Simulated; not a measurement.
With DFT-LDA with PAW potentials, Ca in the fcc (Cu type) structure (Fm-3m) relaxes to a = 5.337 Å. Ca has 12 nearest neighbours from 3.77 Å (cuboctahedral).

Electronic character: metallic (no gap).

An equation-of-state fit gives a bulk modulus of 19.1 GPa. The relaxed-ion elastic constants in GPa are C11 = 24.5, C12 = 17.2, C44 = 16.4. The elastic constants imply a Debye temperature near 225 K.

Measured, for comparison: a (Å) 5.553 [static lattice; 0 K; as given in Gábor I. Csonka, John P. Perdew, Adrienn Ruzsinszky et al., Physical Review B (2009), arXiv:0903.4037] against 5.337; B₀ (GPa) 18.6 [static lattice; 0 K; sources disagree; as given in H. Levämäki, M. P. J. Punkkinen, K. Kokko et al., Physical Review B (2014), arXiv:1402.3671] against 19.1; C44 (GPa) 16.0 [temperature not stated; as given in Travis E. Jones, Mark E. Eberhart, Dennis P. Clougherty, Physical Review Letters (2010), arXiv:1012.0803] against 16.4. The calculation is for a static lattice.

Symmetry was held in the LDA relaxation. As this level gives no gap, shear constants depend on the k-mesh and smearing (Fermi–Dirac, 0.1 eV here).

Potentials: the later of the program's two PAW sets.
